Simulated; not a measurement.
# AlH₄ (doublet): PBE, BLYP, r2SCAN, PBE0 over a scan of the distance Al1–H4 along a hydrogen transfer, cc-pVDZ, part 2 of 4

Gaussian basis; cc-pVDZ, all electrons in the functionals. The steps go on from the part before.

## (14) BLYP, 1.776 Å

Input file in.yaml:

```yaml
crystal:
  periodic: [false, false, false]
  atoms:
    - {symbol: Al, position_ang: [-0.103583, 0.000000, 0.000000]}
    - {symbol: H, position_ang: [-0.896507, 1.373384, 0.000000]}
    - {symbol: H, position_ang: [-0.896507, -1.373384, 0.000000]}
    - {symbol: H, position_ang: [1.672417, 0.000000, 0.000000]}
    - {symbol: H, position_ang: [2.893417, 0.000000, 0.000000]}
basis:
  gaussian: {orbitals: cc-pVDZ}
magnetization: {spin_polarized: true, initial_magnetization: 1}
hamiltonian: {xc: {name: BLYP}}
```

Started as:

```sh
$ dft run in.yaml --threads 1 --pin off --events-out ev --progress --plain --max-ram 2816MiB --backend cpu
```

The log of the run (excerpt; [...] marks lines left out):

```text
Functional definition: BLYP
  name "BLYP"
  cite "Becke, Phys. Rev. A 38, 3098 (1988) doi:10.1103/PhysRevA.38.3098"
  cite "Lee, Yang & Parr, Phys. Rev. B 37, 785 (1988) doi:10.1103/PhysRevB.37.785"
[...]
485 factors; their error is unknown
[...]
mean field -6658.16631448 eV, -244.6830989900 hartree, gradient 1.7e-5 eV, S^2 0.755101; 3 other end points of the search recorded, 0 dependent functions left out
reference -6658.16664996 eV, -244.6831113186 hartree; 9, 8 occupied and 29, 30 virtual orbitals, 485 factors
Total energy: -6658.16664996 eV, -244.6831113186 hartree
```

Wall time 0.97 s (1 thread of AMD EPYC 7R13, shared host).

From the report: ⟨S²⟩ of the determinant 0.755 (pure doublet: 0.75).

From 1.586 Å: -0.133 eV.

## (15) BLYP, 1.871 Å

Input file in.yaml:

```yaml
crystal:
  periodic: [false, false, false]
  atoms:
    - {symbol: Al, position_ang: [-0.106671, 0.000000, 0.000000]}
    - {symbol: H, position_ang: [-0.899595, 1.373384, 0.000000]}
    - {symbol: H, position_ang: [-0.899594, -1.373384, 0.000000]}
    - {symbol: H, position_ang: [1.764329, 0.000000, 0.000000]}
    - {symbol: H, position_ang: [2.890329, 0.000000, 0.000000]}
basis:
  gaussian: {orbitals: cc-pVDZ}
magnetization: {spin_polarized: true, initial_magnetization: 1}
hamiltonian: {xc: {name: BLYP}}
```

The command is unchanged.

The log of the run (excerpt; [...] marks lines left out):

```text
Functional definition: BLYP
  name "BLYP"
  cite "Becke, Phys. Rev. A 38, 3098 (1988) doi:10.1103/PhysRevA.38.3098"
  cite "Lee, Yang & Parr, Phys. Rev. B 37, 785 (1988) doi:10.1103/PhysRevB.37.785"
[...]
485 factors; their error is unknown
[...]
mean field -6658.25350703 eV, -244.6863032571 hartree, gradient 1.9e-5 eV, S^2 0.755708; 3 other end points of the search recorded, 0 dependent functions left out
reference -6658.25384063 eV, -244.6863155165 hartree; 9, 8 occupied and 29, 30 virtual orbitals, 485 factors
Total energy: -6658.25384063 eV, -244.6863155165 hartree
```

Wall time 0.97 s (1 thread of AMD EPYC 7R13, shared host).

From the report: ⟨S²⟩ of the determinant 0.756 (pure doublet: 0.75).

From 1.586 Å: -0.220 eV.

## (16) BLYP, 1.967 Å

Input file in.yaml:

```yaml
crystal:
  periodic: [false, false, false]
  atoms:
    - {symbol: Al, position_ang: [-0.109791, 0.000000, 0.000000]}
    - {symbol: H, position_ang: [-0.902715, 1.373384, 0.000000]}
    - {symbol: H, position_ang: [-0.902714, -1.373384, 0.000000]}
    - {symbol: H, position_ang: [1.857209, 0.000000, 0.000000]}
    - {symbol: H, position_ang: [2.887209, 0.000000, 0.000000]}
basis:
  gaussian: {orbitals: cc-pVDZ}
magnetization: {spin_polarized: true, initial_magnetization: 1}
hamiltonian: {xc: {name: BLYP}}
```

The command is unchanged.

The log of the run (excerpt; [...] marks lines left out):

```text
Functional definition: BLYP
  name "BLYP"
  cite "Becke, Phys. Rev. A 38, 3098 (1988) doi:10.1103/PhysRevA.38.3098"
  cite "Lee, Yang & Parr, Phys. Rev. B 37, 785 (1988) doi:10.1103/PhysRevB.37.785"
[...]
485 factors; their error is unknown
[...]
mean field -6658.39099577 eV, -244.6913558752 hartree, gradient 2.8e-6 eV, S^2 0.755115; 3 other end points of the search recorded, 0 dependent functions left out
reference -6658.39132524 eV, -244.6913679827 hartree; 9, 8 occupied and 29, 30 virtual orbitals, 485 factors
Total energy: -6658.39132524 eV, -244.6913679827 hartree
```

Wall time 0.97 s (1 thread of AMD EPYC 7R13, shared host).

From the report: ⟨S²⟩ of the determinant 0.755 (pure doublet: 0.75).

From 1.586 Å: -0.358 eV.

## (17) BLYP, 2.062 Å

Input file in.yaml:

```yaml
crystal:
  periodic: [false, false, false]
  atoms:
    - {symbol: Al, position_ang: [-0.112878, 0.000000, 0.000000]}
    - {symbol: H, position_ang: [-0.905802, 1.373384, 0.000000]}
    - {symbol: H, position_ang: [-0.905802, -1.373384, 0.000000]}
    - {symbol: H, position_ang: [1.949122, 0.000000, 0.000000]}
    - {symbol: H, position_ang: [2.884122, 0.000000, 0.000000]}
basis:
  gaussian: {orbitals: cc-pVDZ}
magnetization: {spin_polarized: true, initial_magnetization: 1}
hamiltonian: {xc: {name: BLYP}}
```

Same command.

The log of the run (excerpt; [...] marks lines left out):

```text
Functional definition: BLYP
  name "BLYP"
  cite "Becke, Phys. Rev. A 38, 3098 (1988) doi:10.1103/PhysRevA.38.3098"
  cite "Lee, Yang & Parr, Phys. Rev. B 37, 785 (1988) doi:10.1103/PhysRevB.37.785"
[...]
485 factors; their error is unknown
[...]
mean field -6658.56083441 eV, -244.6975973301 hartree, gradient 3.0e-5 eV, S^2 0.753732; 0 other end points of the search recorded, 0 dependent functions left out
reference -6658.56115762 eV, -244.6976092077 hartree; 9, 8 occupied and 29, 30 virtual orbitals, 485 factors
Total energy: -6658.56115762 eV, -244.6976092077 hartree
```

Run time: 0.61 s. Hardware: 1 thread of AMD EPYC 7R13, shared host.

From the report: ⟨S²⟩ of the determinant 0.754 (pure doublet: 0.75).

From 1.586 Å: -0.528 eV.

## (18) BLYP, 2.157 Å

Input file in.yaml:

```yaml
crystal:
  periodic: [false, false, false]
  atoms:
    - {symbol: Al, position_ang: [-0.115966, 0.000000, 0.000000]}
    - {symbol: H, position_ang: [-0.908890, 1.373384, 0.000000]}
    - {symbol: H, position_ang: [-0.908889, -1.373384, 0.000000]}
    - {symbol: H, position_ang: [2.041034, 0.000000, 0.000000]}
    - {symbol: H, position_ang: [2.881034, 0.000000, 0.000000]}
basis:
  gaussian: {orbitals: cc-pVDZ}
magnetization: {spin_polarized: true, initial_magnetization: 1}
hamiltonian: {xc: {name: BLYP}}
```

The command is unchanged.

The log of the run (excerpt; [...] marks lines left out):

```text
Functional definition: BLYP
  name "BLYP"
  cite "Becke, Phys. Rev. A 38, 3098 (1988) doi:10.1103/PhysRevA.38.3098"
  cite "Lee, Yang & Parr, Phys. Rev. B 37, 785 (1988) doi:10.1103/PhysRevB.37.785"
[...]
485 factors; their error is unknown
[...]
mean field -6658.70519504 eV, -244.7029024853 hartree, gradient 3.5e-5 eV, S^2 0.752453; 0 other end points of the search recorded, 0 dependent functions left out
reference -6658.70551132 eV, -244.7029141083 hartree; 9, 8 occupied and 29, 30 virtual orbitals, 485 factors
Total energy: -6658.70551132 eV, -244.7029141083 hartree
```

It took 0.57 s on 1 thread of AMD EPYC 7R13, shared host.

From the report: ⟨S²⟩ of the determinant 0.752 (pure doublet: 0.75).

From 1.586 Å: -0.672 eV.

## (19) BLYP, 2.252 Å

Input file in.yaml:

```yaml
crystal:
  periodic: [false, false, false]
  atoms:
    - {symbol: Al, position_ang: [-0.119053, 0.000000, 0.000000]}
    - {symbol: H, position_ang: [-0.911977, 1.373384, 0.000000]}
    - {symbol: H, position_ang: [-0.911977, -1.373384, 0.000000]}
    - {symbol: H, position_ang: [2.132947, 0.000000, 0.000000]}
    - {symbol: H, position_ang: [2.877947, 0.000000, 0.000000]}
basis:
  gaussian: {orbitals: cc-pVDZ}
magnetization: {spin_polarized: true, initial_magnetization: 1}
hamiltonian: {xc: {name: BLYP}}
```

Launched as before.

The log of the run (excerpt; [...] marks lines left out):

```text
Functional definition: BLYP
  name "BLYP"
  cite "Becke, Phys. Rev. A 38, 3098 (1988) doi:10.1103/PhysRevA.38.3098"
  cite "Lee, Yang & Parr, Phys. Rev. B 37, 785 (1988) doi:10.1103/PhysRevB.37.785"
[...]
485 factors; their error is unknown
[...]
mean field -6658.71406272 eV, -244.7032283666 hartree, gradient 2.4e-5 eV, S^2 0.751686; 0 other end points of the search recorded, 0 dependent functions left out
reference -6658.71437319 eV, -244.7032397761 hartree; 9, 8 occupied and 29, 30 virtual orbitals, 485 factors
Total energy: -6658.71437319 eV, -244.7032397761 hartree
```

Run time: 0.66 s. Hardware: 1 thread of AMD EPYC 7R13, shared host.

From the report: ⟨S²⟩ of the determinant 0.752 (pure doublet: 0.75).

From 1.586 Å: -0.681 eV.

## (20) r2SCAN, 1.475 Å

Input file in.yaml:

```yaml
crystal:
  periodic: [false, false, false]
  atoms:
    - {symbol: Al, position_ang: [-0.093801, 0.000000, 0.000000]}
    - {symbol: H, position_ang: [-0.886724, 1.373384, 0.000000]}
    - {symbol: H, position_ang: [-0.886724, -1.373384, 0.000000]}
    - {symbol: H, position_ang: [1.381199, 0.000000, 0.000000]}
    - {symbol: H, position_ang: [2.903199, 0.000000, 0.000000]}
basis:
  gaussian: {orbitals: cc-pVDZ}
magnetization: {spin_polarized: true, initial_magnetization: 1}
hamiltonian: {xc: {name: r2SCAN}}
```

Same command.

The log of the run (excerpt; [...] marks lines left out):

```text
Functional definition: r2SCAN
  name "r2SCAN"
  cite "Furness, Kaplan, Ning, Perdew & Sun, J. Phys. Chem. Lett. 11, 8208 (2020) doi:10.1021/acs.jpclett.0c02405"
  cite "Furness, Kaplan, Ning, Perdew & Sun, J. Phys. Chem. Lett. 11, 9248 (2020) doi:10.1021/acs.jpclett.0c03077"
  parent r2scan
[...]
485 factors; their error is unknown
[...]
mean field -6657.27126099 eV, -244.6502063809 hartree, gradient 3.0e-5 eV, S^2 0.753261; 0 other end points of the search recorded, 0 dependent functions left out
reference -6657.27127607 eV, -244.6502069349 hartree; 9, 8 occupied and 29, 30 virtual orbitals, 485 factors
Total energy: -6657.27127607 eV, -244.6502069349 hartree
```

Wall time 1.2 s (1 thread of AMD EPYC 7R13, shared host).

From the report: ⟨S²⟩ of the determinant 0.753 (pure doublet: 0.75).

## (21) r2SCAN, 1.586 Å

Input file in.yaml:

```yaml
crystal:
  periodic: [false, false, false]
  atoms:
    - {symbol: Al, position_ang: [-0.097403, 0.000000, 0.000000]}
    - {symbol: H, position_ang: [-0.890327, 1.373384, 0.000000]}
    - {symbol: H, position_ang: [-0.890327, -1.373384, 0.000000]}
    - {symbol: H, position_ang: [1.488444, 0.000000, 0.000000]}
    - {symbol: H, position_ang: [2.899597, 0.000000, 0.000000]}
basis:
  gaussian: {orbitals: cc-pVDZ}
magnetization: {spin_polarized: true, initial_magnetization: 1}
hamiltonian: {xc: {name: r2SCAN}}
```

Same command.

The log of the run (excerpt; [...] marks lines left out):

```text
Functional definition: r2SCAN
  name "r2SCAN"
  cite "Furness, Kaplan, Ning, Perdew & Sun, J. Phys. Chem. Lett. 11, 8208 (2020) doi:10.1021/acs.jpclett.0c02405"
  cite "Furness, Kaplan, Ning, Perdew & Sun, J. Phys. Chem. Lett. 11, 9248 (2020) doi:10.1021/acs.jpclett.0c03077"
  parent r2scan
[...]
485 factors; their error is unknown
[...]
mean field -6657.44011105 eV, -244.6564115060 hartree, gradient 4.2e-5 eV, S^2 0.755339; 0 other end points of the search recorded, 0 dependent functions left out
reference -6657.44012610 eV, -244.6564120592 hartree; 9, 8 occupied and 29, 30 virtual orbitals, 485 factors
Total energy: -6657.44012610 eV, -244.6564120592 hartree
```

Run time: 1.2 s. Hardware: 1 thread of AMD EPYC 7R13, shared host.

From the report: ⟨S²⟩ of the determinant 0.755 (pure doublet: 0.75).

## (22) r2SCAN, 1.681 Å

Input file in.yaml:

```yaml
crystal:
  periodic: [false, false, false]
  atoms:
    - {symbol: Al, position_ang: [-0.100496, 0.000000, 0.000000]}
    - {symbol: H, position_ang: [-0.893420, 1.373384, 0.000000]}
    - {symbol: H, position_ang: [-0.893419, -1.373384, 0.000000]}
    - {symbol: H, position_ang: [1.580504, 0.000000, 0.000000]}
    - {symbol: H, position_ang: [2.896504, 0.000000, 0.000000]}
basis:
  gaussian: {orbitals: cc-pVDZ}
magnetization: {spin_polarized: true, initial_magnetization: 1}
hamiltonian: {xc: {name: r2SCAN}}
```

The command is unchanged.

The log of the run (excerpt; [...] marks lines left out):

```text
Functional definition: r2SCAN
  name "r2SCAN"
  cite "Furness, Kaplan, Ning, Perdew & Sun, J. Phys. Chem. Lett. 11, 8208 (2020) doi:10.1021/acs.jpclett.0c02405"
  cite "Furness, Kaplan, Ning, Perdew & Sun, J. Phys. Chem. Lett. 11, 9248 (2020) doi:10.1021/acs.jpclett.0c03077"
  parent r2scan
[...]
485 factors; their error is unknown
[...]
mean field -6657.49548443 eV, -244.6584464404 hartree, gradient 6.7e-5 eV, S^2 0.758189; 0 other end points of the search recorded, 0 dependent functions left out
reference -6657.49549951 eV, -244.6584469943 hartree; 9, 8 occupied and 29, 30 virtual orbitals, 485 factors
Total energy: -6657.49549951 eV, -244.6584469943 hartree
```

Wall time 1.1 s (1 thread of AMD EPYC 7R13, shared host).

From the report: ⟨S²⟩ of the determinant 0.758 (pure doublet: 0.75).

From 1.586 Å: -0.055 eV.

## (23) r2SCAN, 1.776 Å

Input file in.yaml:

```yaml
crystal:
  periodic: [false, false, false]
  atoms:
    - {symbol: Al, position_ang: [-0.103583, 0.000000, 0.000000]}
    - {symbol: H, position_ang: [-0.896507, 1.373384, 0.000000]}
    - {symbol: H, position_ang: [-0.896507, -1.373384, 0.000000]}
    - {symbol: H, position_ang: [1.672417, 0.000000, 0.000000]}
    - {symbol: H, position_ang: [2.893417, 0.000000, 0.000000]}
basis:
  gaussian: {orbitals: cc-pVDZ}
magnetization: {spin_polarized: true, initial_magnetization: 1}
hamiltonian: {xc: {name: r2SCAN}}
output: {forces: true}
```

Same command.

The log of the run:

```text
Functional definition: r2SCAN
  name "r2SCAN"
  cite "Furness, Kaplan, Ning, Perdew & Sun, J. Phys. Chem. Lett. 11, 8208 (2020) doi:10.1021/acs.jpclett.0c02405"
  cite "Furness, Kaplan, Ning, Perdew & Sun, J. Phys. Chem. Lett. 11, 9248 (2020) doi:10.1021/acs.jpclett.0c03077"
  parent r2scan
  parameter k0 = 0.174
  parameter k1 = 0.065
  parameter a1 = 4.9479
  exchange = r2scan_x(k0 = k0, k1 = k1, a1 = a1)
  correlation = r2scan_c
485 factors; their error is unknown
mean field evaluation 1: about -6656.9042 eV, gradient 8.1e0 eV
mean field evaluation 2: about -6657.4305 eV, gradient 3.6e0 eV
mean field evaluation 4: about -6657.5558 eV, gradient 3.1e-1 eV
mean field evaluation 8: about -6657.5334 eV, gradient 5.5e-3 eV
mean field -6657.53344334 eV, -244.6598414044 hartree, gradient 6.0e-5 eV, S^2 0.761542; 0 other end points of the search recorded, 0 dependent functions left out
the calculation of the forces begins
reference -6657.53345850 eV, -244.6598419614 hartree; 9, 8 occupied and 29, 30 virtual orbitals, 485 factors
Total energy: -6657.53345850 eV, -244.6598419614 hartree
Atom 0 at    -0.103583     0.000000     0.000000 Å, force     0.350901    -0.000000    -0.000000 eV/Å
Atom 1 at    -0.896507     1.373384     0.000000 Å, force    -0.065859     0.143284     0.000000 eV/Å
Atom 2 at    -0.896507    -1.373384     0.000000 Å, force    -0.065859    -0.143284     0.000000 eV/Å
Atom 3 at     1.672417     0.000000     0.000000 Å, force     0.503934    -0.000000    -0.000000 eV/Å
Atom 4 at     2.893417     0.000000     0.000000 Å, force    -0.723117     0.000000     0.000000 eV/Å
Dipole moment:    -0.149639    -0.000000     0.000000 e Å
```

Wall time 1.2 s (1 thread of AMD EPYC 7R13, shared host).

From the report: ⟨S²⟩ of the determinant 0.762 (pure doublet: 0.75).

From 1.586 Å: -0.093 eV.

## (24) r2SCAN, 1.871 Å

Input file in.yaml:

```yaml
crystal:
  periodic: [false, false, false]
  atoms:
    - {symbol: Al, position_ang: [-0.106671, 0.000000, 0.000000]}
    - {symbol: H, position_ang: [-0.899595, 1.373384, 0.000000]}
    - {symbol: H, position_ang: [-0.899594, -1.373384, 0.000000]}
    - {symbol: H, position_ang: [1.764329, 0.000000, 0.000000]}
    - {symbol: H, position_ang: [2.890329, 0.000000, 0.000000]}
basis:
  gaussian: {orbitals: cc-pVDZ}
magnetization: {spin_polarized: true, initial_magnetization: 1}
hamiltonian: {xc: {name: r2SCAN}}
output: {forces: true}
```

Launched as before.

The log of the run:

```text
Functional definition: r2SCAN
  name "r2SCAN"
  cite "Furness, Kaplan, Ning, Perdew & Sun, J. Phys. Chem. Lett. 11, 8208 (2020) doi:10.1021/acs.jpclett.0c02405"
  cite "Furness, Kaplan, Ning, Perdew & Sun, J. Phys. Chem. Lett. 11, 9248 (2020) doi:10.1021/acs.jpclett.0c03077"
  parent r2scan
  parameter k0 = 0.174
  parameter k1 = 0.065
  parameter a1 = 4.9479
  exchange = r2scan_x(k0 = k0, k1 = k1, a1 = a1)
  correlation = r2scan_c
485 factors; their error is unknown
mean field evaluation 1: about -6656.9729 eV, gradient 8.2e0 eV
mean field evaluation 2: about -6657.4867 eV, gradient 3.8e0 eV
mean field evaluation 4: about -6657.6274 eV, gradient 3.3e-1 eV
mean field evaluation 8: about -6657.6055 eV, gradient 7.8e-3 eV
mean field -6657.60547135 eV, -244.6624883849 hartree, gradient 6.2e-5 eV, S^2 0.763421; 0 other end points of the search recorded, 0 dependent functions left out
the calculation of the forces begins
reference -6657.60548665 eV, -244.6624889472 hartree; 9, 8 occupied and 29, 30 virtual orbitals, 485 factors
Total energy: -6657.60548665 eV, -244.6624889472 hartree
Atom 0 at    -0.106671     0.000000     0.000000 Å, force     0.375711     0.000000    -0.000000 eV/Å
Atom 1 at    -0.899595     1.373384     0.000000 Å, force    -0.096175     0.167622     0.000000 eV/Å
Atom 2 at    -0.899594    -1.373384     0.000000 Å, force    -0.096175    -0.167622     0.000000 eV/Å
Atom 3 at     1.764329     0.000000     0.000000 Å, force     1.061679     0.000000    -0.000000 eV/Å
Atom 4 at     2.890329     0.000000     0.000000 Å, force    -1.245040    -0.000000     0.000000 eV/Å
Dipole moment:    -0.124329    -0.000000     0.000000 e Å
```

It took 1.3 s on 1 thread of AMD EPYC 7R13, shared host.

From the report: ⟨S²⟩ of the determinant 0.763 (pure doublet: 0.75).

From 1.586 Å: -0.165 eV.

[end of part 2 of 4]
